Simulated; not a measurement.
RhPb in space group P6/mmm (No. 191; Rh on 3f, Pb on 2d, Pb on 1a), the unnamed program at the LDA level (PAW), all energies at zero smearing, with the estimated change up to a 700 eV cutoff added, with one set of potentials and settings (totals compare only within such a set). Cell of 6 atoms (3 Rh, 3 Pb): -53643.496 eV.

```
element             reference phase  E (eV/atom)
-------  --------------------------  -----------
Rh       Fm-3m, 1 atoms in the cell   -6278.6507
Pb       Fm-3m, 1 atoms in the cell  -11602.3592
```

Formation energy per atom, worked out: (-53643.496 − 3×(-6278.6507) − 3×(-11602.3592))/6 = -0.078 eV/atom (-7 kJ per mol of atoms), at 0 K, without zero-point energy or fitted corrections.

Measured, for comparison: ΔH_f (eV/atom) -0.17 [room temperature; 298 K; as given in Amanda Wang, Ryan Kingsbury, Matthew McDermott et al., Scientific Reports (2021), doi:10.1038/s41598-021-94550-5] against -0.08. The calculation is for a static lattice.

The workflow started from a Materials Project entry (that database holds measured and hypothetical structures alike); the Crystallography Open Database files this formula in space group No. 191, but the cells were not matched. Whether it is the stable phase at ambient conditions was not checked. The cell was relaxed with LDA under the symmetry of its start. At this level the phase is dynamically unstable (imaginary phonons). The run is not spin-polarised. The references are the lowest solids computed at this level, not always the standard phases. Spin–orbit coupling is left out wherever it is not named.

Potentials: the later of the program's two PAW sets.
